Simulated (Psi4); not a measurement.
**SF4 (sulfur tetrafluoride): B3LYP/6-31G(d) (spherical functions)**

What is the vertical ionisation energy of SF4 (sulfur tetrafluoride) at B3LYP/6-31G* (spherical functions)? 

The results are computed with Psi4 1.11.

3 further runs of the same task are left out: 2 that didn't finish, 1 set aside as unsound or not needed.

**What was measured.**

NIST CCCBDB quotes, for the gas: dipole moment 0.63 D.

The results are compared with them further down.

## (1) The molecule

The species is SF4 (5 atoms), meant as a singlet with charge 0. As SMILES, `FS(F)(F)F`. The shape is that of a PBE0-D4/def2-TZVP optimisation.

Bond lengths: F1–S2 1.553 Å, S2–F3 1.649 Å, S2–F4 1.649 Å, S2–F5 1.553 Å. Angles: F1–S2–F3 87.6°, F1–S2–F4 87.6°, F1–S2–F5 101.3°, F3–S2–F4 172.5°, F3–S2–F5 87.6°, F4–S2–F5 87.6°.

## (2) Energy and forces at B3LYP/6-31G(d) (spherical functions)

Contents of f4s.xyz:

```xyz
5
F4S
F     -0.561200    -0.228000     1.172800
S      0.064000    -0.357400    -0.243000
F      1.536700    -0.462000     0.491400
F     -1.440100    -0.077300    -0.858200
F      0.400600     1.124600    -0.563100
```

Contents of job.py:

```python
import psi4

psi4.set_memory('1600 MB')
psi4.set_num_threads(1)
psi4.core.set_output_file('f4s.out', False)

with open('f4s.xyz') as f:
    atoms = ''.join(f.readlines()[2:])
geom = psi4.geometry('0 1\n' + atoms + 'symmetry c1\nno_reorient\nno_com')

psi4.set_options({
    'reference': 'rks',
    'puream': True,
    'e_convergence': 1e-09,
    'd_convergence': 1e-08,
    'scf_type': 'pk',
    'dft_radial_points': 99,
    'dft_spherical_points': 590,
})

result, w = psi4.gradient("b3lyp/6-31G*", return_wfn=True)
psi4.oeprop(w, "DIPOLE", "MAYER_INDICES", "LOWDIN_CHARGES", title="B3LYP")
print('gradient / Eh bohr^-1')
print(result.np.round(6))
print(f'energy = {w.energy():.10f} Eh')
```

On the command line:

```console
$ python job.py
```

f4s.out:

```text
gradient() will perform analytic gradient computation.

   => Loading Basis Set <=

    Name: 6-31G*
    Role: ORBITAL
    Keyword: BASIS

         ---------------------------------------------------------
                                   SCF
                              RKS Reference
                        1 Threads,   1525 MiB Core
         ---------------------------------------------------------

  ==> Geometry <==

    Molecular point group: c1
    Full point group: C1

    Geometry (in Angstrom), charge = 0, multiplicity = 1:

       Center              X                  Y                   Z               Mass
    ------------   -----------------  -----------------  -----------------  -----------------
         F           -0.561200000000    -0.228000000000     1.172800000000    18.998403162730
         S            0.064000000000    -0.357400000000    -0.243000000000    31.972071174400
         F            1.536700000000    -0.462000000000     0.491400000000    18.998403162730
         F           -1.440100000000    -0.077300000000    -0.858200000000    18.998403162730
         F            0.400600000000     1.124600000000    -0.563100000000    18.998403162730

  Running in c1 symmetry.

  Rotational constants: A =      0.22055  B =      0.13537  C =      0.10691 [cm^-1]
  Rotational constants: A =   6611.82887  B =   4058.34629  C =   3205.20899 [MHz]
  Nuclear repulsion =  298.719038940446751

  Charge       = 0
  Multiplicity = 1
  Electrons    = 52
  Nalpha       = 26
  Nbeta        = 26

  ==> Algorithm <==

  SCF Algorithm Type is PK.
  DIIS enabled.
  MOM disabled.
  Fractional occupation disabled.
  Guess Type is SAD.
  Energy threshold   = 1.00e-09
  Density threshold  = 1.00e-08
  Integral threshold = 1.00e-12

  ==> Primary Basis <==

  Basis Set: 6-31G*
    Blend: 6-31G*
    Number of shells: 32
    Number of basis functions: 74
    Number of Cartesian functions: 79
    Spherical Harmonics?: true
    Max angular momentum: 2

  ==> DFT Potential <==

   => LibXC <=

    Version 7.1.2

   => Composite Functional: B3LYP <=

    B3LYP Hyb-GGA Exchange-Correlation Functional

    Deriv               =              1
    GGA                 =           TRUE
    Meta                =          FALSE

    Exchange Hybrid     =           TRUE
    MP2 Hybrid          =          FALSE

   => Exchange Functionals <=

    0.0800   Slater exchange
    0.7200         Becke 88

   => Exact (HF) Exchange <=

    0.2000               HF

   => Correlation Functionals <=

    0.1900   Vosko, Wilk & Nusair (VWN5_RPA)
    0.8100   Lee, Yang & Parr

   => LibXC Density Thresholds  <==

    XC_HYB_GGA_XC_B3LYP:  1.00E-15

   => Molecular Quadrature <=

    Radial Scheme          =       TREUTLER
    Pruning Scheme         =           NONE
    Nuclear Scheme         =       TREUTLER

    Blocking Scheme        =         OCTREE
    BS radius alpha        =              1
    Pruning alpha          =              1
    Radial Points          =             99
    Spherical Points       =            590
    Total Points           =         279500
    Total Blocks           =           2097
    Max Points             =            256
    Max Functions          =             72
    Weights Tolerance      =       1.00E-15

  ==> Integral Setup <==

  Using in-core PK algorithm.
   Calculation information:
      Number of atoms:                   5
      Number of AO shells:              32
      Number of primitives:             87
      Number of atomic orbitals:        79
      Number of basis functions:        74

      Integral cutoff                 1.00e-12
      Number of threads:                 1

  Performing in-core PK
  Using 7703400 doubles for integral storage.
  We computed 126692 shell quartets total.
  Whereas there are 139656 unique shell quartets.

  ==> DiskJK: Disk-Based J/K Matrices <==

    J tasked:                  Yes
    K tasked:                  Yes
    wK tasked:                  No
    Memory [MiB]:              635
    Schwarz Cutoff:          1E-12

  Cached 100.0% of DFT collocation blocks in 0.497 [GiB].

  Minimum eigenvalue in the overlap matrix is 2.7652618989E-02.
  Reciprocal condition number of the overlap matrix is 8.0699970147E-03.
    Using symmetric orthogonalization.

  ==> Pre-Iterations <==

  SCF Guess: Superposition of Atomic Densities via on-the-fly atomic UHF (no occupation information).

   -------------------------
    Irrep   Nso     Nmo
   -------------------------
     A         74      74
   -------------------------
    Total      74      74
   -------------------------

  ==> Iterations <==

                        Total Energy        Delta E     RMS |[F,P]|

   @RKS iter SAD:  -797.43014735676354   -7.97430e+02   0.00000e+00
   @RKS iter   1:  -797.29419405942917    1.35953e-01   9.23156e-03 DIIS/ADIIS
   @RKS iter   2:  -796.98969957605016    3.04494e-01   1.59240e-02 DIIS/ADIIS
   @RKS iter   3:  -797.44764998882169   -4.57950e-01   1.16598e-03 DIIS/ADIIS
   @RKS iter   4:  -797.44930146016679   -1.65147e-03   6.35429e-04 DIIS/ADIIS
   @RKS iter   5:  -797.44998850697846   -6.87047e-04   7.78658e-05 DIIS
   @RKS iter   6:  -797.45000369548359   -1.51885e-05   9.69472e-06 DIIS
   @RKS iter   7:  -797.45000388114750   -1.85664e-07   1.57778e-06 DIIS
   @RKS iter   8:  -797.45000388782478   -6.67728e-09   3.76079e-07 DIIS
   @RKS iter   9:  -797.45000388817368   -3.48905e-10   9.76422e-08 DIIS
   @RKS iter  10:  -797.45000388818312   -9.43601e-12   7.38903e-08 DIIS
   @RKS iter  11:  -797.45000388819244   -9.32232e-12   3.18160e-09 DIIS
  Energy and wave function converged.

  ==> Post-Iterations <==

   Electrons on quadrature grid:
      Ntotal   =   51.9999965284 ; deviation = -3.472e-06

    Orbital Energies [Eh]
    ---------------------

    Doubly Occupied:

       1A    -89.178663     2A    -24.771169     3A    -24.771088
       4A    -24.693171     5A    -24.693127     6A     -8.209322
       7A     -6.174683     8A     -6.173147     9A     -6.166499
      10A     -1.344986    11A     -1.276009    12A     -1.199339
      13A     -1.183196    14A     -0.786703    15A     -0.626443
      16A     -0.602427    17A     -0.590249    18A     -0.518948
      19A     -0.499309    20A     -0.481542    21A     -0.480872
      22A     -0.427538    23A     -0.418418    24A     -0.405755
      25A     -0.397898    26A     -0.333391

    Virtual:

      27A     -0.061441    28A      0.028838    29A      0.083138
      30A      0.256923    31A      0.304445    32A      0.307637
      33A      0.310448    34A      0.550753    35A      0.578375
      36A      0.589191    37A      0.872123    38A      0.900682
      39A      1.092765    40A      1.125140    41A      1.134442
      42A      1.161295    43A      1.174531    44A      1.215936
      45A      1.237776    46A      1.254188    47A      1.298583
      48A      1.345638    49A      1.366461    50A      1.429542
      51A      1.556760    52A      1.570357    53A      1.722626
      54A      1.723874    55A      1.743554    56A      1.745738
      57A      1.795132    58A      1.825278    59A      1.831798
      60A      1.849333    61A      1.849947    62A      1.914019
      63A      1.989954    64A      2.010990    65A      2.018971
      66A      2.021177    67A      2.026266    68A      2.066487
      69A      2.078200    70A      2.201057    71A      2.433022
      72A      2.514710    73A      2.818192    74A      2.886587

    Final Occupation by Irrep:
              A
    DOCC [    26 ]
    NA   [    26 ]
    NB   [    26 ]

  @RKS Final Energy:  -797.45000388819244

   => Energetics <=

    Nuclear Repulsion Energy =            298.7190389404467510
    One-Electron Energy =               -1700.4979374765018747
    Two-Electron Energy =                 658.9542992390289555
    DFT Exchange-Correlation Energy =     -54.6254045911662800
    Empirical Dispersion Energy =           0.0000000000000000
    VV10 Nonlocal Energy =                  0.0000000000000000
    Total Energy =                       -797.4500038881924411

Computation Completed

Properties will be evaluated at   0.000000,   0.000000,   0.000000 [a0]

Properties computed using the SCF density matrix

 Multipole Moments:

 ------------------------------------------------------------------------------------
     Multipole            Electronic (a.u.)      Nuclear  (a.u.)        Total (a.u.)
 ------------------------------------------------------------------------------------

 L = 1.  Multiply by 2.5417464519 to convert [e a0] to [Debye]
 Dipole X            :         -0.8092950            0.8465973            0.0373023
 Dipole Y            :          4.5216458           -4.7294176           -0.2077717
 Dipole Z            :          3.0749551           -3.2161249           -0.1411698
 Magnitude           :                                                    0.2539477

 ------------------------------------------------------------------------------------

	total time  =         30 seconds =       0.50 minutes

         ------------------------------------------------------------
                                   SCF GRAD
         ------------------------------------------------------------

  ==> Geometry <==

    Molecular point group: c1
    Full point group: C1

    Geometry (in Angstrom), charge = 0, multiplicity = 1:

       Center              X                  Y                   Z               Mass
    ------------   -----------------  -----------------  -----------------  -----------------
         F           -0.561200000000    -0.228000000000     1.172800000000    18.998403162730
         S            0.064000000000    -0.357400000000    -0.243000000000    31.972071174400
         F            1.536700000000    -0.462000000000     0.491400000000    18.998403162730
         F           -1.440100000000    -0.077300000000    -0.858200000000    18.998403162730
         F            0.400600000000     1.124600000000    -0.563100000000    18.998403162730

  Nuclear repulsion =  298.719038940446751

  ==> Basis Set <==

  Basis Set: 6-31G*
    Blend: 6-31G*
    Number of shells: 32
    Number of basis functions: 74
    Number of Cartesian functions: 79
    Spherical Harmonics?: true
    Max angular momentum: 2

  ==> DirectJKGrad: Integral-Direct SCF Gradients <==

    Gradient:                    1
    J tasked:                  Yes
    K tasked:                  Yes
    wK tasked:                  No
    Integrals threads:           1
    Schwarz Cutoff:          1E-12

  ==> DFT Potential <==

   => LibXC <=

    Version 7.1.2

   => Composite Functional: B3LYP <=

    B3LYP Hyb-GGA Exchange-Correlation Functional

    Deriv               =              1
    GGA                 =           TRUE
    Meta                =          FALSE

    Exchange Hybrid     =           TRUE
    MP2 Hybrid          =          FALSE

   => Exchange Functionals <=

    0.0800   Slater exchange
    0.7200         Becke 88

   => Exact (HF) Exchange <=

    0.2000               HF

   => Correlation Functionals <=

    0.1900   Vosko, Wilk & Nusair (VWN5_RPA)
    0.8100   Lee, Yang & Parr

   => LibXC Density Thresholds  <==

    XC_HYB_GGA_XC_B3LYP:  1.00E-15

   => Molecular Quadrature <=

    Radial Scheme          =       TREUTLER
    Pruning Scheme         =           NONE
    Nuclear Scheme         =       TREUTLER

    Blocking Scheme        =         OCTREE
    BS radius alpha        =              1
    Pruning alpha          =              1
    Radial Points          =             99
    Spherical Points       =            590
    Total Points           =         279500
    Total Blocks           =           2097
    Max Points             =            256
    Max Functions          =             72
    Weights Tolerance      =       1.00E-15

  -Total Gradient:
     Atom            X                  Y                   Z
    ------   -----------------  -----------------  -----------------
       1        0.012401009627    -0.002371742061    -0.028041679728
       2       -0.005919351975     0.033164139371     0.022564685530
       3       -0.014370157627     0.001162509092    -0.007062403445
       4        0.014618983130    -0.002576042498     0.006084836701
       5       -0.006744667472    -0.029300123362     0.006508161481

	total time  =         11 seconds =       0.18 minutes

Properties will be evaluated at   0.000000,   0.000000,   0.000000 [a0]

Properties computed using the B3LYP density matrix

 Multipole Moments:

 ------------------------------------------------------------------------------------
     Multipole            Electronic (a.u.)      Nuclear  (a.u.)        Total (a.u.)
 ------------------------------------------------------------------------------------

 L = 1.  Multiply by 2.5417464519 to convert [e a0] to [Debye]
 Dipole X            :         -0.8092950            0.8465973            0.0373023
 Dipole Y            :          4.5216458           -4.7294176           -0.2077717
 Dipole Z            :          3.0749551           -3.2161249           -0.1411698
 Magnitude           :                                                    0.2539477

 ------------------------------------------------------------------------------------
  Lowdin Charges: (a.u.)
   Center  Symbol    Alpha    Beta     Spin     Total
       1     F     4.61955  4.61955  0.00000 -0.23910
       2     S     7.40996  7.40996  0.00000  1.18008
       3     F     4.67546  4.67546  0.00000 -0.35093
       4     F     4.67548  4.67548  0.00000 -0.35095
       5     F     4.61955  4.61955  0.00000 -0.23910

  Total alpha = 26.00000, Total beta = 26.00000, Total charge =  0.00000

  Mayer Bond Indices:

  Irrep: 1 Size: 5 x 5

                 1                   2                   3                   4                   5

    1     0.00000000000000     0.95939606229402     0.03285527895119     0.03285482973904     0.03125678224654
    2     0.95939606229402     0.00000000000000     0.82479534388300     0.82476416480073     0.95939546801340
    3     0.03285527895119     0.82479534388300     0.00000000000000     0.03010446854337     0.03285579570361
    4     0.03285482973904     0.82476416480073     0.03010446854337     0.00000000000000     0.03285525868663
    5     0.03125678224654     0.95939546801340     0.03285579570361     0.03285525868663     0.00000000000000

  Atomic Valences:

 #  #
 Irrep: 1
      1:    1.056362953230795
      2:    3.568351038991151
      3:    0.920610887081169
      4:    0.920578721769775
      5:    1.056363304650173
```

Standard output:

```text
gradient / Eh bohr^-1
[[ 0.012401 -0.002372 -0.028042]
 [-0.005919  0.033164  0.022565]
 [-0.01437   0.001163 -0.007062]
 [ 0.014619 -0.002576  0.006085]
 [-0.006745 -0.0293    0.006508]]
energy = -797.4500038882 Eh
```

It took 45 s on 1 thread of AMD EPYC, shared host; peak memory 0.78 GiB.

(Continued in part 2 of 2.)
